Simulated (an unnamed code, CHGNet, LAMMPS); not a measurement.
How well does each level of theory give the elastic constant C12 of fcc Pt?

Reference value: 254 GPa (measured, 0 K, low-temperature values given for 0 K; zero-point effects included; as tabulated in Li et al. (2021), arXiv:2102.01972).

Problem. What do MEAM library.meam-Pt, CHGNet 0.3.0, LDA, PBE, HSE06 give, and how far is each from the reference?

Solution. 
```
level (code)                   value (GPa)  cell (Å³/atom)  difference (%)
-----------------------------  -----------  --------------  --------------
MEAM library.meam-Pt (LAMMPS)          251           15.06            -1.2
CHGNet 0.3.0 (CHGNet)                  230           15.72            -9.4
LDA (unnamed code)                           270           14.76            +6.3
PBE (unnamed code)                           219           15.64           -13.8
HSE06 (unnamed code)                         251           15.12            -1.2
```

Leaving aside MEAM library.meam-Pt, which can be fitted to such values or carry a doubt: Nearest, and too close to rank with a margin of 5.0 % (twice that across the reference) picked here for doubts on the reference and the settings, and for temperature and zero-point motion: HSE06 (-1.2 %), LDA (+6.3 %). PBE (-13.8 %) lies farthest from it. Within 20 %: CHGNet 0.3.0, LDA, PBE, HSE06. Of the levels without exact exchange, LDA can't be told from HSE06 within this margin, while PBE is clearly too soft.

The measured value isn't corrected to a static lattice, so vibrations enter the comparison.  Density-functional levels without +SOC have no spin–orbit coupling. HSE06: hybrids on metals are sensitive to the k mesh, and this run used 14×14×14 points against 28×28×28 for LDA and PBE, with no test of convergence, so its closeness to the reference may be partly chance. Each level is taken at its own relaxed cell. K meshes differ between the levels. The unnamed code's density-functional and Hartree–Fock values are scalar-relativistic unless marked +SOC, with PAW data made under PBE.

Empirical potentials (MEAM library.meam-Pt) are fitted to chosen data, which need not cover the solid at hand: agreement can be built in, and what lay outside the fit can be far off. Machine-learned potentials (CHGNet 0.3.0) are trained on DFT data, which may include these solids.

Differences are worked out from the printed values.

The unnamed code is a first-principles code.
